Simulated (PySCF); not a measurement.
**SiH3Cl (chlorosilane) at M06-L/aug-cc-pVDZ**

What is the energy change on altering one bond length of SiH3Cl (chlorosilane) at M06-L/aug-cc-pVDZ? The job is set up through a Python script.

The calculation is run with PySCF 2.14.0.

3 further runs of the same task are left out: 3 set aside as unsound or not needed. Runs told in other sessions of the task aren't counted.

**Experimental background.**

NIST CCCBDB quotes, for the gas: dipole moment 1.31 D.

How close the calculation comes is told below.

### 1 The system as given

The species is SiH3Cl (5 atoms), meant as a singlet with charge 0. SMILES: `[SiH3]Cl`. The coordinates come from a PBE0-D4/def2-TZVP relaxation.

Bond lengths: Si1–Cl2 2.054 Å, Si1–H3 1.481 Å, Si1–H4 1.481 Å, Si1–H5 1.481 Å. Angles: Cl2–Si1–H3 108.5°, Cl2–Si1–H4 108.5°, Cl2–Si1–H5 108.5°, H3–Si1–H4 110.4°, H3–Si1–H5 110.4°, H4–Si1–H5 110.4°.

### 2 A single-point energy at M06-L/aug-cc-pVDZ

job.py

```python
from pyscf import gto, dft

molecule = gto.M(
    atom=[
    ('Si', (-0.112000, 0.018600, -0.030900)),
    ('Cl', (1.838300, -0.513500, 0.329900)),
    ('H', (-0.950900, -0.488300, 1.079100)),
    ('H', (-0.534700, -0.585700, -1.314900)),
    ('H', (-0.190800, 1.495400, -0.104700)),
],
    basis='aug-cc-pvdz',
    spin=0,
    max_memory=1860,
    verbose=4,
)

mf = dft.RKS(molecule)
mf.xc = 'm06-l'
mf.grids.level = 5
mf.conv_tol = 1e-10
mf.kernel()
if not mf.converged:
    mf = mf.newton().run(mf.mo_coeff, mf.mo_occ)

e_tot = mf.e_tot
print('Final energy', e_tot)
```

Run with:

```bash
$ OMP_NUM_THREADS=1 python job.py
```

Log:

```text
PySCF version 2.14.0

[INPUT] num. atoms = 5
[INPUT] num. electrons = 34
[INPUT] charge = 0
[INPUT] spin (= nelec alpha-beta = 2S) = 0
[INPUT] symmetry False subgroup None
[INPUT] Mole.unit = angstrom
[INPUT] Symbol           X                Y                Z      unit          X                Y                Z       unit  Magmom
[INPUT]  1 Si    -0.112000000000   0.018600000000  -0.030900000000 AA   -0.211649325951   0.035148905917  -0.058392537249 Bohr   0.0
[INPUT]  2 Cl     1.838300000000  -0.513500000000   0.329900000000 AA    3.473883534788  -0.970374364964   0.623420648494 Bohr   0.0
[INPUT]  3 H     -0.950900000000  -0.488300000000   1.079100000000 AA   -1.796940571849  -0.922753266625   2.039203461018 Bohr   0.0
[INPUT]  4 H     -0.534700000000  -0.585700000000  -1.314900000000 AA   -1.010436558805  -1.106812591158  -2.484800881191 Bohr   0.0
[INPUT]  5 H     -0.190800000000   1.495400000000  -0.104700000000 AA   -0.360559744567   2.825896446675  -0.197854325242 Bohr   0.0

nuclear repulsion = 86.3372182574061
number of shells = 31
number of NR pGTOs = 133
number of NR cGTOs = 81
basis = aug-cc-pvdz
ecp = {}

******** <class 'pyscf.dft.rks.RKS'> ********
method = RKS
initial guess = minao
damping factor = 0
level_shift factor = 0
DIIS = <class 'pyscf.scf.diis.CDIIS'>
diis_start_cycle = 1
diis_space = 8
diis_damp = 0
SCF conv_tol = 1e-10
SCF conv_tol_grad = None
SCF max_cycles = 50
direct_scf = True
direct_scf_tol = 1e-13
XC library pyscf.dft.libxc version 7.0.0
    S. Lehtola, C. Steigemann, M. J.T. Oliveira, and M. A.L. Marques.,  SoftwareX 7, 1–5 (2018)
XC functionals = m06-l
    Y. Zhao and D. G. Truhlar.,  Theor. Chem. Acc. 120, 215 (2008)
radial grids:
    Treutler-Ahlrichs [JCP 102, 346 (1995); DOI:10.1063/1.469408] (M4) radial grids

becke partition: Becke, JCP 88, 2547 (1988); DOI:10.1063/1.454033
pruning grids: <function nwchem_prune>
grids dens level: 5
symmetrized grids: False
atomic radii adjust function: <function treutler_atomic_radii_adjust>
small_rho_cutoff = 0
Set gradient conv threshold to 1e-05
Initial guess from minao.
tot grids = 157224
init E= -751.462052004931
  HOMO = -0.341215428851629  LUMO = -0.0501877476657047  gap/eV = 7.91927
cycle= 1 E= -751.522506791734  delta_E= -0.0605  |g|= 0.202  |ddm|= 1.94
  HOMO = -0.260725547063627  LUMO = -0.0186276586453706  gap/eV = 6.58782
cycle= 2 E= -751.517930424602  delta_E= 0.00458  |g|= 0.232  |ddm|= 1.07
  HOMO = -0.292217864332409  LUMO = -0.0178012353203045  gap/eV = 7.46726
cycle= 3 E= -751.53431479082  delta_E= -0.0164  |g|= 0.0264  |ddm|= 0.26
  HOMO = -0.293188416247889  LUMO = -0.0201288553960963  gap/eV = 7.43033
cycle= 4 E= -751.534557748066  delta_E= -0.000243  |g|= 0.00812  |ddm|= 0.0611
  HOMO = -0.292533136813607  LUMO = -0.0195064971296666  gap/eV = 7.42943
cycle= 5 E= -751.534577921823  delta_E= -2.02e-05  |g|= 0.00148  |ddm|= 0.0216
  HOMO = -0.292675410692471  LUMO = -0.0194454010819238  gap/eV = 7.43497
cycle= 6 E= -751.534578673516  delta_E= -7.52e-07  |g|= 0.000467  |ddm|= 0.00561
  HOMO = -0.29257449057836  LUMO = -0.0193799658538896  gap/eV = 7.43400
cycle= 7 E= -751.534578751238  delta_E= -7.77e-08  |g|= 8.45e-05  |ddm|= 0.002
  HOMO = -0.292575977490367  LUMO = -0.0193850393541632  gap/eV = 7.43390
cycle= 8 E= -751.534578753914  delta_E= -2.68e-09  |g|= 1.21e-05  |ddm|= 0.000253
  HOMO = -0.292575591750733  LUMO = -0.0193840476258487  gap/eV = 7.43392
cycle= 9 E= -751.534578753968  delta_E= -5.43e-11  |g|= 1.34e-06  |ddm|= 2.84e-05
  HOMO = -0.292575722942618  LUMO = -0.0193839844186701  gap/eV = 7.43393
Extra cycle  E= -751.534578753964  delta_E= 4.09e-12  |g|= 1.54e-06  |ddm|= 5.04e-06
converged SCF energy = -751.534578753964
Final energy -751.5345787539642
```

It took 15 s on 1 thread of Arm Neoverse V2, shared host; peak memory 0.41 GiB.

### 3 The distorted shape, same level

job.py

```python
from pyscf import gto, dft

molecule = gto.M(
    atom='''
Si    -0.032961    -3.313691     0.108958
Cl     3.652572    -4.319215     0.790771
H     -1.618252    -4.271594     2.206554
H     -0.831748    -4.455653    -2.317451
H     -0.360560     2.825896    -0.197854
''',
    basis='aug-cc-pvdz',
    max_memory=1860,
    verbose=3,
    unit='bohr',
)

mf = dft.RKS(molecule)
mf.xc = 'm06-l'
mf.grids.level = 5
mf.conv_tol = 1e-10
mf.kernel()
if not mf.converged:
    mf = mf.newton().run(mf.mo_coeff, mf.mo_occ)

e_final = mf.e_tot
print('E = %.10f Eh' % e_final)
```

Run with:

```bash
$ OMP_NUM_THREADS=1 python job.py
```

Log:

```text
converged SCF energy = -751.371866797306
E = -751.3718667973 Eh
```

Wall time 22 s (1 thread of Arm Neoverse V2, shared host); peak memory 0.41 GiB.

### 4 What came out

At M06-L/aug-cc-pVDZ:

| quantity | value |
| --- | --- |
| first shape: total energy | -751.53458 Eh |
| first shape: dipole moment | 1.46 D |
| first shape: HOMO energy | -7.96 eV |
| first shape: LUMO energy | -0.53 eV |
| first shape: HOMO–LUMO gap | 7.43 eV |
| distorted shape: total energy | -751.37187 Eh |
| distorted shape: dipole moment | 2.43 D |
| distorted shape: HOMO energy | -6.08 eV |
| distorted shape: LUMO energy | -4.56 eV |
| distorted shape: HOMO–LUMO gap | 1.52 eV |
| energy change with the Si1–H5 bond stretched from 1.481 to 3.258 Å | 4.428 eV |

One bond (distorted shape) is far stretched, which a spin-restricted single reference describes badly; a broken-symmetry solution may lie lower. With the Si1–H5 bond stretched from 1.481 to 3.258 Å the energy rises by 4.43 eV (102 kcal/mol). The first shape isn't relaxed at this level, so the change isn't measured from a minimum. A restricted reference can't describe the breaking bond well at this length. Mulliken charges (first shape) run from -0.45 on Cl2 to +0.92 on Si1; in a basis this large or diffuse they mean little. Experiment gives 1.31 D for the dipole moment (NIST CCCBDB), so the computed value is 0.15 D (12 %) too high.
